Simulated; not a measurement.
# CH₃ (doublet): one geometry, many settings at distance C1–H3 = 1.522 Å

Aim: run CH₃ (doublet) at one geometry under a spread of methods and options, and see what each costs and gives.

Computed with an electronic-structure code, Gaussian basis. Level: the settings change from run to run.

14 further runs of the same task are left out: 11 that didn't finish, 3 set aside as unsound or not needed.

## 1. What is computed

The geometry derives from a PBE0/def2-TZVP stationary point (not a proven minimum). One bond is set to the value named and the two fragments are kept rigid.

4 atoms, charge 0, spin multiplicity 2.

Atoms are counted from 1 here; the program's logs count them from 0.

Bond lengths: C1–H2 1.080 Å, C1–H4 1.080 Å. Angles: H2–C1–H4 120.0°.

## 2. CASSCF(3,5)/cc-pVDZ

in.yaml

```yaml
crystal:
  periodic: [false, false, false]
  atoms:
    - {symbol: C, position_ang: [0.015147, -0.025466, 0.000075]}
    - {symbol: H, position_ang: [1.095078, -0.011441, -0.000246]}
    - {symbol: H, position_ang: [-0.762906, 1.282624, -0.003778]}
    - {symbol: H, position_ang: [-0.512671, -0.967722, 0.003130]}
basis:
  gaussian: {orbitals: cc-pVDZ}
magnetization: {spin_polarized: false, initial_magnetization: 1}
correlation: {active_space: {window: {electrons: 3, orbitals: 5}}}
output: {forces: true}
```

Launch:

```bash
dft run in.yaml --threads 1 --pin off --events-out ev --progress --plain --max-ram 2393MiB
```

The program printed:

```text
Functional definition: HF
  name "HF"
  cite "Fock, Z. Phys. 61, 126 (1930) doi:10.1007/BF01340294"
  parent pbe
  exchange = exact_x
  correlation = 0
261 factors; integrals over basis functions are off by at most 1.6e-3 eV
mean field evaluation 1: about -1074.0634 eV, gradient 1.2e1 eV
mean field evaluation 2: about -1074.0632 eV, gradient 1.2e1 eV
mean field evaluation 4: about -1074.5860 eV, gradient 1.3e0 eV
mean field evaluation 8: about -1074.5928 eV, gradient 1.9e-4 eV
mean field -1074.59277230 eV, -39.4905559968 hartree, gradient 8.9e-7 eV, S^2 0.750000; 0 other end points of the search recorded, 0 dependent functions left out
reference -1074.59277230 eV, -39.4905559968 hartree; 5, 4 occupied and 24, 25 virtual orbitals, 261 factors
state -1075.71599673 eV, -39.5318337335 hartree
the calculation of the forces begins
Total energy: -1075.71599673 eV, -39.5318337335 hartree
Atom 0 at     0.015147    -0.025466     0.000075 Å, force    -2.131638     3.583784    -0.010556 eV/Å
Atom 1 at     1.095078    -0.011441    -0.000246 Å, force     0.014248     0.339992    -0.001057 eV/Å
Atom 2 at    -0.762906     1.282624    -0.003778 Å, force     2.422951    -4.073548     0.011999 eV/Å
Atom 3 at    -0.512671    -0.967722     0.003130 Å, force    -0.305560     0.149772    -0.000386 eV/Å
Dipole moment:     0.028487    -0.047893     0.000141 e Å
```

Wall time 0.54 s (1 thread of Arm Neoverse V1, shared host).

From the report: 50 determinants; active occupations 1.93, 1.00, 0.07, 0.00, 0.00.

## 3. MRCISD+Q(relaxed)(3,5)/STO-3G

Edit in.yaml of step 2 so:

```diff
@@ -8,5 +8,5 @@
 basis:
-  gaussian: {orbitals: cc-pVDZ}
+  gaussian: {orbitals: STO-3G}
 magnetization: {spin_polarized: false, initial_magnetization: 1}
-correlation: {active_space: {window: {electrons: 3, orbitals: 5}}}
-output: {forces: true}
+correlation: {method: fic_mrcisd_q_relaxed, electrons: outside_noble_gas, active_space: {window: {electrons: 3, orbitals: 5}}}
+accuracy: high
```

Same command.

The program printed:

```text
Functional definition: HF
  name "HF"
  cite "Fock, Z. Phys. 61, 126 (1930) doi:10.1007/BF01340294"
  parent pbe
  exchange = exact_x
  correlation = 0
108 factors; integrals over basis functions are off by at most 1.1e-8 eV
mean field evaluation 1: about -1060.4277 eV, gradient 6.0e0 eV
mean field evaluation 2: about -1060.4283 eV, gradient 5.9e0 eV
mean field evaluation 4: about -1060.6079 eV, gradient 7.7e-2 eV
mean field evaluation 8: about -1060.6078 eV, gradient 1.3e-4 eV
mean field -1060.60777704 eV, -38.9766169005 hartree, gradient 5.1e-9 eV, S^2 0.750000; 0 other end points of the search recorded, 0 dependent functions left out
reference -1060.60777704 eV, -38.9766169005 hartree; 5, 4 occupied and 3, 4 virtual orbitals, 108 factors
state -1061.83818342 eV, -39.0218335008 hartree
contracted CI cycle   1: correlation 0.00000000 eV, 0.0000000000 hartree, residual 7.38e0 eV
contracted CI cycle   2: correlation -1.11113501 eV, -0.0408334584 hartree, residual 1.78e0 eV
contracted CI cycle   3: correlation -1.17716042 eV, -0.0432598474 hartree, residual 4.62e-1 eV
contracted CI cycle   4: correlation -1.18212369 eV, -0.0434422445 hartree, residual 1.54e-1 eV
contracted CI cycle   5: correlation -1.18261722 eV, -0.0434603811 hartree, residual 3.27e-2 eV
contracted CI cycle   6: correlation -1.18263926 eV, -0.0434611912 hartree, residual 1.01e-2 eV
contracted CI cycle   7: correlation -1.18264186 eV, -0.0434612867 hartree, residual 3.23e-3 eV
contracted CI cycle   8: correlation -1.18264209 eV, -0.0434612953 hartree, residual 9.21e-4 eV
contracted CI cycle   9: correlation -1.18264211 eV, -0.0434612959 hartree, residual 2.05e-4 eV
contracted CI cycle  10: correlation -1.18264211 eV, -0.0434612959 hartree, residual 5.38e-5 eV
contracted CI cycle  11: correlation -1.18264211 eV, -0.0434612959 hartree, residual 1.42e-5 eV
contracted CI cycle  12: correlation -1.18264211 eV, -0.0434612959 hartree, residual 5.82e-6 eV
state -1061.83818342 eV, -39.0218335008 hartree; corrected -1063.05469066 eV, -39.0665393174 hartree
Total energy: -1063.05469066 eV, -39.0665393174 hartree
```

Wall time 0.39 s (1 thread of Arm Neoverse V1, shared host).

From the report: 13 determinants; active occupations 1.90, 1.00, 0.10, 0.00, 0.00.

## 4. CISD/6-31G

in.yaml

```yaml
crystal:
  periodic: [false, false, false]
  atoms:
    - {symbol: C, position_ang: [0.015147, -0.025466, 0.000075]}
    - {symbol: H, position_ang: [1.095078, -0.011441, -0.000246]}
    - {symbol: H, position_ang: [-0.762906, 1.282624, -0.003778]}
    - {symbol: H, position_ang: [-0.512671, -0.967722, 0.003130]}
basis:
  gaussian: {orbitals: 6-31G, point_charges: [{charge: 0.50, position_ang: [3.745, -0.480, 0.821]}]}
magnetization: {spin_polarized: false, initial_magnetization: 1}
correlation: {active_space: {ras: {orbitals: [3, 1, 10], electrons: 7, max_holes: 2, max_particles: 2}, fixed_orbitals: true}}
```

Launched as before.

The program printed:

```text
Functional definition: HF
  name "HF"
  cite "Fock, Z. Phys. 61, 126 (1930) doi:10.1007/BF01340294"
  parent pbe
  exchange = exact_x
  correlation = 0
223 factors; integrals over basis functions are off by at most 2.9e-4 eV
mean field evaluation 1: about -1073.6453 eV, gradient 1.0e1 eV
mean field evaluation 2: about -1073.6427 eV, gradient 1.0e1 eV
mean field evaluation 4: about -1074.0580 eV, gradient 1.1e0 eV
mean field evaluation 8: about -1074.0625 eV, gradient 2.1e-6 eV
mean field -1074.06253420 eV, -39.4710701061 hartree, gradient 1.6e-6 eV, S^2 0.750000; 0 other end points of the search recorded, 0 dependent functions left out
reference -1074.06253420 eV, -39.4710701061 hartree; 5, 4 occupied and 10, 11 virtual orbitals, 223 factors
state -1076.96021083 eV, -39.5775577581 hartree
Total energy: -1076.96021083 eV, -39.5775577581 hartree
```

It took 0.18 s on 1 thread of Arm Neoverse V1, shared host.

From the report: 2,534 determinants.

## 5. CCSDT on ROHF/6-31G

in.yaml

```yaml
crystal:
  periodic: [false, false, false]
  atoms:
    - {symbol: C, position_ang: [0.015147, -0.025466, 0.000075]}
    - {symbol: H, position_ang: [1.095078, -0.011441, -0.000246]}
    - {symbol: H, position_ang: [-0.762906, 1.282624, -0.003778]}
    - {symbol: H, position_ang: [-0.512671, -0.967722, 0.003130]}
basis:
  gaussian: {orbitals: 6-31G}
magnetization: {spin_polarized: false, initial_magnetization: 1}
correlation: {method: ccsdt, electrons: valence, diis_vectors: 12}
```

The command is unchanged.

The program printed:

```text
Functional definition: HF
  name "HF"
  cite "Fock, Z. Phys. 61, 126 (1930) doi:10.1007/BF01340294"
  parent pbe
  exchange = exact_x
  correlation = 0
342 factors; integrals over basis functions are off by at most 9.1e-8 eV
mean field evaluation 1: about -1073.6818 eV, gradient 1.0e1 eV
mean field evaluation 2: about -1073.6791 eV, gradient 1.0e1 eV
mean field evaluation 4: about -1074.0914 eV, gradient 1.1e0 eV
mean field evaluation 8: about -1074.0958 eV, gradient 1.5e-6 eV
mean field evaluation 16: about -1074.0957 eV, gradient 1.4e-1 eV
mean field -1074.09579548 eV, -39.4722924355 hartree, gradient 1.4e-6 eV, S^2 0.750000; 0 other end points of the search recorded, 0 dependent functions left out
1 core orbitals not correlated: weight in the atoms' cores, before any rotation towards them, 1.000 or more for the frozen orbitals, at most 0.000 for the correlated occupied ones
reference -1074.09579548 eV, -39.4722924355 hartree; 4, 3 occupied and 10, 11 virtual orbitals, 342 factors
second order -2.28066952 eV of doubles, -0.04484489 eV of singles
cycle   1  -2.74175691 eV  change   -4.1e-1 eV  update   5.9e-2
cycle   2  -3.03449138 eV  change   -2.9e-1 eV  update   3.0e-2
cycle   3  -3.06226412 eV  change   -2.8e-2 eV  update   1.0e-2
cycle   4  -3.06737681 eV  change   -5.1e-3 eV  update   5.8e-3
cycle   5  -3.07201889 eV  change   -4.6e-3 eV  update   2.9e-3
cycle   6  -3.07318494 eV  change   -1.2e-3 eV  update   1.3e-3
cycle   7  -3.07409965 eV  change   -9.1e-4 eV  update   5.4e-4
cycle   8  -3.07387865 eV  change    2.2e-4 eV  update   1.6e-4
cycle   9  -3.07390334 eV  change   -2.5e-5 eV  update   4.3e-5
cycle  10  -3.07392868 eV  change   -2.5e-5 eV  update   1.7e-5
cycle  11  -3.07392332 eV  change    5.4e-6 eV  update   6.8e-6
cycle  12  -3.07392133 eV  change    2.0e-6 eV  update   2.5e-6
cycle  13  -3.07392175 eV  change   -4.2e-7 eV  update   7.5e-7
Total energy: -1077.16971723 eV, -39.5852569762 hartree
```

It took 0.81 s on 1 thread of Arm Neoverse V1, shared host.

From the report: correlation -3.0739 eV; T1 0.022; largest double amplitude 0.13.

## 6. CCSDT(Q)/B/6-31G

Edit in.yaml of step 5 so:

```diff
@@ -9,3 +9,4 @@
   gaussian: {orbitals: 6-31G}
-magnetization: {spin_polarized: false, initial_magnetization: 1}
-correlation: {method: ccsdt, electrons: valence, diis_vectors: 12}
+magnetization: {spin_polarized: true, initial_magnetization: 1}
+hamiltonian: {xc: {name: PBE0}}
+correlation: {method: ccsdt_q_b, electrons: outside_noble_gas}
```

Same command.

The program printed:

```text
Functional definition: PBE0
  name "PBE0"
  cite "Adamo & Barone, J. Chem. Phys. 110, 6158 (1999) doi:10.1063/1.478522"
  cite "Perdew, Burke & Ernzerhof, Phys. Rev. Lett. 77, 3865 (1996) doi:10.1103/PhysRevLett.77.3865"
  parent pbe
  parameter a = 0.25
  parameter kappa = 0.804
  parameter beta = 0.06672455060314922
  exchange = (1 - a)*pbe_x(kappa = kappa, mu = beta*pi^2/3) + a*exact_x
  correlation = pbe_c(beta = beta)
342 factors; integrals over basis functions are off by at most 9.1e-8 eV
mean field evaluation 1: about -1079.1178 eV, gradient 1.6e1 eV
mean field evaluation 2: about -1079.1092 eV, gradient 1.6e1 eV
mean field evaluation 4: about -1080.5608 eV, gradient 5.5e-1 eV
mean field evaluation 8: about -1080.5675 eV, gradient 2.9e-2 eV
mean field evaluation 16: about -1080.5675 eV, gradient 5.0e-6 eV
mean field -1080.56751026 eV, -39.7101235671 hartree, gradient 5.0e-6 eV, S^2 0.761699; 0 other end points of the search recorded, 0 dependent functions left out
1 core orbitals not correlated: weight in the atoms' cores, before any rotation towards them, 1.000 or more for the frozen orbitals, at most 0.000 for the correlated occupied ones
reference -1074.15645254 eV, -39.4745215414 hartree; 4, 3 occupied and 10, 11 virtual orbitals, 342 factors
second order -2.29119236 eV of doubles, -0.05166852 eV of singles
cycle   1  -2.70185232 eV  change   -3.6e-1 eV  update   5.4e-2
cycle   2  -2.94809861 eV  change   -2.5e-1 eV  update   2.6e-2
cycle   3  -2.98612889 eV  change   -3.8e-2 eV  update   1.1e-2
cycle   4  -2.99394169 eV  change   -7.8e-3 eV  update   6.6e-3
cycle   5  -3.00180504 eV  change   -7.9e-3 eV  update   3.2e-3
cycle   6  -3.00241768 eV  change   -6.1e-4 eV  update   1.1e-3
cycle   7  -3.00286050 eV  change   -4.4e-4 eV  update   4.2e-4
cycle   8  -3.00253735 eV  change    3.2e-4 eV  update   1.6e-4
cycle   9  -3.00254765 eV  change   -1.0e-5 eV  update   4.3e-5
cycle  10  -3.00257597 eV  change   -2.8e-5 eV  update   1.6e-5
cycle  11  -3.00257031 eV  change    5.7e-6 eV  update   5.6e-6
cycle  12  -3.00257108 eV  change   -7.7e-7 eV  update   2.4e-6
cycle  13  -3.00257095 eV  change    1.3e-7 eV  update   9.1e-7
cycle  14  -3.00257141 eV  change   -4.6e-7 eV  update   3.2e-7
perturbative correction -0.00332234 eV, -0.0001220938 hartree
Total energy: -1077.16234629 eV, -39.5849860992 hartree
```

It took 2.4 s on 1 thread of Arm Neoverse V1, shared host.

From the report: ⟨S²⟩ of the determinant 0.762 (pure doublet: 0.75); correlation -3.0059 eV; T1 0.008; largest double amplitude 0.13. The orbitals are Kohn-Sham ones, so correlation energy and T1 don't compare with those on Hartree-Fock orbitals.

## 7. CCSDT(Q)/B on UHF/6-31G

Edit in.yaml of step 6 so:

```diff
@@ -8,5 +8,5 @@
 basis:
-  gaussian: {orbitals: 6-31G}
+  gaussian: {orbitals: 6-31G, fitting: {mean_field: def2-universal-jkfit}}
 magnetization: {spin_polarized: true, initial_magnetization: 1}
-hamiltonian: {xc: {name: PBE0}}
 correlation: {method: ccsdt_q_b, electrons: outside_noble_gas}
+accuracy: high
```

The command is unchanged.

The program printed:

```text
Functional definition: HF
  name "HF"
  cite "Fock, Z. Phys. 61, 126 (1930) doi:10.1007/BF01340294"
  parent pbe
  exchange = exact_x
  correlation = 0
129 factors; integrals over basis functions are off by at most 1.2e-1 eV
mean field evaluation 1: about -1073.7062 eV, gradient 7.8e0 eV
mean field evaluation 2: about -1074.1401 eV, gradient 2.5e0 eV
mean field evaluation 4: about -1074.2213 eV, gradient 7.6e-1 eV
mean field evaluation 8: about -1074.2706 eV, gradient 9.6e-5 eV
mean field evaluation 16: about -1074.2706 eV, gradient 9.7e-9 eV
mean field -1074.27059922 eV, -39.4787163544 hartree, gradient 9.7e-9 eV, S^2 0.845192; 0 other end points of the search recorded, 0 dependent functions left out
1 core orbitals not correlated: weight in the atoms' cores, before any rotation towards them, 1.000 or more for the frozen orbitals, at most 0.000 for the correlated occupied ones
reference -1074.27059922 eV, -39.4787163544 hartree; 4, 3 occupied and 10, 11 virtual orbitals, 129 factors
second order -2.13665026 eV of doubles, -0.00000000 eV of singles
cycle   1  -2.51842087 eV  change   -3.8e-1 eV  update   5.8e-2
cycle   2  -2.81006104 eV  change   -2.9e-1 eV  update   3.4e-2
cycle   3  -2.87150595 eV  change   -6.1e-2 eV  update   1.8e-2
cycle   4  -2.89055201 eV  change   -1.9e-2 eV  update   9.3e-3
cycle   5  -2.89519069 eV  change   -4.6e-3 eV  update   3.7e-3
cycle   6  -2.89825410 eV  change   -3.1e-3 eV  update   1.9e-3
cycle   7  -2.89920798 eV  change   -9.5e-4 eV  update   7.2e-4
cycle   8  -2.89921103 eV  change   -3.1e-6 eV  update   1.8e-4
cycle   9  -2.89929673 eV  change   -8.6e-5 eV  update   4.7e-5
cycle  10  -2.89931215 eV  change   -1.5e-5 eV  update   1.6e-5
cycle  11  -2.89930483 eV  change    7.3e-6 eV  update   5.5e-6
cycle  12  -2.89930611 eV  change   -1.3e-6 eV  update   2.0e-6
cycle  13  -2.89930657 eV  change   -4.6e-7 eV  update   7.6e-7
cycle  14  -2.89930714 eV  change   -5.7e-7 eV  update   2.9e-7
cycle  15  -2.89930722 eV  change   -7.9e-8 eV  update   1.1e-7
cycle  16  -2.89930716 eV  change    5.8e-8 eV  update   3.5e-8
cycle  17  -2.89930717 eV  change   -8.7e-9 eV  update   1.7e-8
cycle  18  -2.89930713 eV  change    3.7e-8 eV  update   1.7e-8
cycle  19  -2.89930712 eV  change    1.5e-8 eV  update   8.3e-9
cycle  20  -2.89930711 eV  change    7.6e-9 eV  update   3.3e-9
cycle  21  -2.89930711 eV  change    1.5e-9 eV  update   1.2e-9
cycle  22  -2.89930711 eV  change  -6.1e-11 eV  update  5.5e-10
cycle  23  -2.89930711 eV  change  -7.9e-10 eV  update  3.3e-10
cycle  24  -2.89930711 eV  change  -4.8e-10 eV  update  1.4e-10
perturbative correction -0.00311169 eV, -0.0001143525 hartree
Total energy: -1077.17301801 eV, -39.5853782779 hartree
```

Wall time 2.7 s (1 thread of Arm Neoverse V1, shared host).

From the report: ⟨S²⟩ of the determinant 0.845 (pure doublet: 0.75); correlation -2.9024 eV; T1 0.031; largest double amplitude 0.13.

## 8. CCSDT(Q) on UHF/6-31G

Edit in.yaml of step 7 so:

```diff
@@ -8,5 +8,5 @@
 basis:
-  gaussian: {orbitals: 6-31G, fitting: {mean_field: def2-universal-jkfit}}
+  gaussian: {orbitals: 6-31G}
 magnetization: {spin_polarized: true, initial_magnetization: 1}
-correlation: {method: ccsdt_q_b, electrons: outside_noble_gas}
-accuracy: high
+hamiltonian: {pseudopotentials: {relativity: none}}
+correlation: {method: ccsdt_q, electrons: outside_noble_gas, diis_vectors: 2}
```

Same command.

The program printed:

```text
Functional definition: HF
  name "HF"
  cite "Fock, Z. Phys. 61, 126 (1930) doi:10.1007/BF01340294"
  parent pbe
  exchange = exact_x
  correlation = 0
342 factors; integrals over basis functions are off by at most 9.1e-8 eV
mean field evaluation 1: about -1073.7088 eV, gradient 7.8e0 eV
mean field evaluation 2: about -1073.7061 eV, gradient 7.8e0 eV
mean field evaluation 4: about -1074.1983 eV, gradient 1.2e0 eV
mean field evaluation 8: about -1074.2705 eV, gradient 7.9e-2 eV
mean field evaluation 16: about -1074.2245 eV, gradient 7.6e-1 eV
mean field -1074.27048946 eV, -39.4787123209 hartree, gradient 3.9e-6 eV, S^2 0.845238; 1 other end points of the search recorded, 0 dependent functions left out
1 core orbitals not correlated: weight in the atoms' cores, before any rotation towards them, 1.000 or more for the frozen orbitals, at most 0.000 for the correlated occupied ones
reference -1074.27048946 eV, -39.4787123209 hartree; 4, 3 occupied and 10, 11 virtual orbitals, 342 factors
second order -2.13857491 eV of doubles, -0.00000000 eV of singles
cycle   1  -2.51906241 eV  change   -3.8e-1 eV  update   5.8e-2
cycle   2  -2.81051611 eV  change   -2.9e-1 eV  update   3.4e-2
cycle   3  -2.87159085 eV  change   -6.1e-2 eV  update   1.8e-2
cycle   4  -2.89419729 eV  change   -2.3e-2 eV  update   9.3e-3
cycle   5  -2.89409364 eV  change    1.0e-4 eV  update   3.9e-3
cycle   6  -2.89510949 eV  change   -1.0e-3 eV  update   2.1e-3
cycle   7  -2.89612693 eV  change   -1.0e-3 eV  update   1.2e-3
cycle   8  -2.89772895 eV  change   -1.6e-3 eV  update   5.0e-4
cycle   9  -2.89854130 eV  change   -8.1e-4 eV  update   2.2e-4
cycle  10  -2.89909336 eV  change   -5.5e-4 eV  update   1.3e-4
cycle  11  -2.89930538 eV  change   -2.1e-4 eV  update   6.9e-5
cycle  12  -2.89935227 eV  change   -4.7e-5 eV  update   3.6e-5
cycle  13  -2.89934936 eV  change    2.9e-6 eV  update   2.2e-5
cycle  14  -2.89935594 eV  change   -6.6e-6 eV  update   1.3e-5
cycle  15  -2.89936452 eV  change   -8.6e-6 eV  update   6.9e-6
cycle  16  -2.89937150 eV  change   -7.0e-6 eV  update   2.9e-6
cycle  17  -2.89937485 eV  change   -3.3e-6 eV  update   1.3e-6
cycle  18  -2.89937673 eV  change   -1.9e-6 eV  update   6.3e-7
cycle  19  -2.89937734 eV  change   -6.2e-7 eV  update   3.3e-7
perturbative correction -0.00310690 eV, -0.0001141763 hartree
Total energy: -1077.17297370 eV, -39.5853766493 hartree
```

It took 2.3 s on 1 thread of Arm Neoverse V1, shared host.

From the report: ⟨S²⟩ of the determinant 0.845 (pure doublet: 0.75); correlation -2.9025 eV; T1 0.031; largest double amplitude 0.13.

## 9. NEVPT2(1,7)/6-31G

in.yaml

```yaml
crystal:
  periodic: [false, false, false]
  atoms:
    - {symbol: C, position_ang: [0.015147, -0.025466, 0.000075]}
    - {symbol: H, position_ang: [1.095078, -0.011441, -0.000246]}
    - {symbol: H, position_ang: [-0.762906, 1.282624, -0.003778]}
    - {symbol: H, position_ang: [-0.512671, -0.967722, 0.003130]}
basis:
  gaussian: {orbitals: 6-31G}
magnetization: {spin_polarized: false, initial_magnetization: 1}
correlation: {method: sc_nevpt2, electrons: outside_noble_gas, active_space: {window: {electrons: 1, orbitals: 7}}}
accuracy: high
```

Same command.

The program printed:

```text
Functional definition: HF
  name "HF"
  cite "Fock, Z. Phys. 61, 126 (1930) doi:10.1007/BF01340294"
  parent pbe
  exchange = exact_x
  correlation = 0
348 factors; integrals over basis functions are off by at most 3.5e-9 eV
mean field evaluation 1: about -1073.6818 eV, gradient 1.0e1 eV
mean field evaluation 2: about -1073.6791 eV, gradient 1.0e1 eV
mean field evaluation 4: about -1074.0914 eV, gradient 1.1e0 eV
mean field evaluation 8: about -1074.0958 eV, gradient 1.6e-7 eV
mean field -1074.09579548 eV, -39.4722924358 hartree, gradient 2.6e-8 eV, S^2 0.750000; 0 other end points of the search recorded, 0 dependent functions left out
reference -1074.09579548 eV, -39.4722924358 hartree; 5, 4 occupied and 10, 11 virtual orbitals, 348 factors
state -1074.09579548 eV, -39.4722924358 hartree
state -1074.09579548 eV, -39.4722924358 hartree; corrected -1076.31216217 eV, -39.5537424093 hartree
WARN: 6 active orbitals are nearly empty or full. The corrections depend on them more than the energy does, and are more stable in an active space without them
Total energy: -1076.31216217 eV, -39.5537424093 hartree
```

It took 0.24 s on 1 thread of Arm Neoverse V1, shared host.

From the report: 2 determinants; active occupations 1.00, 0.00, 0.00, 0.00, 0.00, 0.00, 0.00. 

(Continued in part 2 of 2.)
